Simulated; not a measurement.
# The cluster Ca2O: trial inputs and their diagnosis

2 inputs were typed for the cluster Ca2O. Each is run as it stands; the log then has to tell whether the result can be used.

Program: an electronic-structure code, Gaussian basis. Level of theory: the settings change from run to run. These are calculated values, not measurements.

1 further run of the same task is left out (set aside as unsound or not needed).

### 1 The relaxed structure

The structure was relaxed beforehand with PBE0-D4 in a triple-zeta def2 set.

3 atoms, charge 0, spin multiplicity 1.

Atoms are counted from 1 here; the program's logs count them from 0.

Bond lengths: Ca1–O3 1.975 Å, Ca2–O3 1.975 Å. Angles: Ca1–O3–Ca2 115.5°.

### 2 Input 1

in.yaml

```yaml
crystal:
  periodic: [false, false, false]
  atoms:
    - {symbol: Ca, position_ang: [-0.943238, 1.422066, 0.040359]}
    - {symbol: Ca, position_ang: [0.299101, -1.672192, -0.166932]}
    - {symbol: O, position_ang: [0.644137, 0.250126, 0.126573]}
basis:
  gaussian: {orbitals: cc-pVTZ}
total_charge: -3
magnetization: {spin_polarized: true, initial_magnetization: 1}
hamiltonian: {xc: {name: PBE0}}
scf: {lower_state_search: off}
```

Started as:

```bash
dft run in.yaml --threads 4 --pin off --events-out ev --progress --plain --max-ram 3916MiB
```

Output:

```text
Functional definition: PBE0
  name "PBE0"
  cite "Adamo & Barone, J. Chem. Phys. 110, 6158 (1999) doi:10.1063/1.478522"
  cite "Perdew, Burke & Ernzerhof, Phys. Rev. Lett. 77, 3865 (1996) doi:10.1103/PhysRevLett.77.3865"
  parent pbe
  parameter a = 0.25
  parameter kappa = 0.804
  parameter beta = 0.06672455060314922
  exchange = (1 - a)*pbe_x(kappa = kappa, mu = beta*pi^2/3) + a*exact_x
  correlation = pbe_c(beta = beta)
these checks for a lower state are left out or cut short: stability, starts, cluster_reference, orbital_swaps, neighbouring_geometries, increment
899 factors; their error is unknown
mean field evaluation 1: about -38603.5299 eV, gradient 1.4e2 eV
mean field evaluation 2: about -38381.3226 eV, gradient 3.9e2 eV
mean field evaluation 4: about -38728.7511 eV, gradient 1.9e2 eV
mean field evaluation 8: about -38902.4865 eV, gradient 2.8e1 eV
mean field evaluation 16: about -38907.3837 eV, gradient 2.9e-2 eV
mean field evaluation 32: about -38907.3849 eV, gradient 1.5e-3 eV
mean field -38907.38892384 eV, -1429.8201705756 hartree, gradient 4.7e-6 eV, S^2 1.023630; 0 other end points of the search recorded, 0 dependent functions left out
reference -38907.38894097 eV, -1429.8201712053 hartree; 26, 25 occupied and 90, 91 virtual orbitals, 899 factors
Total energy: -38907.38894097 eV, -1429.8201712053 hartree
Checks for a lower state left out: stability, starts, cluster_reference, orbital_swaps, neighbouring_geometries, increment
```

Wall time 3.6 s (4 threads of Arm Neoverse V2, shared host).

What is wrong: It ended without an error, which proves nothing about the input. The charge is far from anything that the molecule holds. It asks for charge -3; the species has 0. Its energy belongs to another ion. Cure: type the charge that the molecule really has.

### 3 Input 2

in.yaml

```yaml
crystal:
  periodic: [false, false, false]
  atoms:
    - {symbol: Ca, position_ang: [-1.782462, 2.687317, 0.076268]}
    - {symbol: Ca, position_ang: [0.565219, -3.159987, -0.315457]}
    - {symbol: O, position_ang: [1.217243, 0.472670, 0.239188]}
basis:
  gaussian: {orbitals: 6-31G}
hamiltonian: {xc: {name: PBE0}, dispersion: d4}
scf: {omitted_lower_state_checks: [starts]}
output: {forces: true}
```

Same command.

Output, shortened:

```text
Functional definition: PBE0
  name "PBE0"
  cite "Adamo & Barone, J. Chem. Phys. 110, 6158 (1999) doi:10.1063/1.478522"
  cite "Perdew, Burke & Ernzerhof, Phys. Rev. Lett. 77, 3865 (1996) doi:10.1103/PhysRevLett.77.3865"
  parent pbe
[...]
675 factors; integrals over basis functions are off by at most 5.0e-4 eV
[...]
mean field -38902.08505651 eV, -1429.6252570466 hartree, gradient 9.7e-7 eV, S^2 0.000000; 0 other end points of the search recorded, 0 dependent functions left out
[...]
reference -38902.08509107 eV, -1429.6252583165 hartree; 24, 24 occupied and 43, 43 virtual orbitals, 675 factors
Total energy: -38902.19068526 eV, -1429.6291388315 hartree
Atom 0 at    -1.782462     2.687317     0.076268 Å, force     0.781131    -0.606837     0.038621 eV/Å
Atom 1 at     0.565219    -3.159987    -0.315457 Å, force     0.148869     0.968053     0.144135 eV/Å
Atom 2 at     1.217243     0.472670     0.239188 Å, force    -0.929999    -0.361216    -0.182756 eV/Å
Dipole moment:    -0.779970    -0.302917    -0.153270 e Å
Checks for a lower state left out: starts
```

Wall time 1.5 s (4 threads of Arm Neoverse V2, shared host).

Diagnosis: It ended without an error, which proves nothing about the input. The coordinates are in bohr but typed as ångström. The shortest distance is 3.73 Å (Ca2–O3), against 1.97 Å in the relaxed molecule. Its energy is no property of the relaxed molecule. Fix: take the coordinates from the file in ångström.

### 4 Summary

```
input         level      ended                                                    cause   time
    1  PBE0/cc-pVTZ  converged  the charge is far from anything that the molecule holds  3.6 s
    2    PBE0/6-31G  converged        the coordinates are in bohr but typed as ångström  1.5 s
```

2 converged. The dangerous case is the input that converges on a wrong geometry, charge, spin, basis or grid: often only a look at the input shows it.

A small anion of this charge may not be bound in the gas phase; the finite basis can hold electrons that would leave.
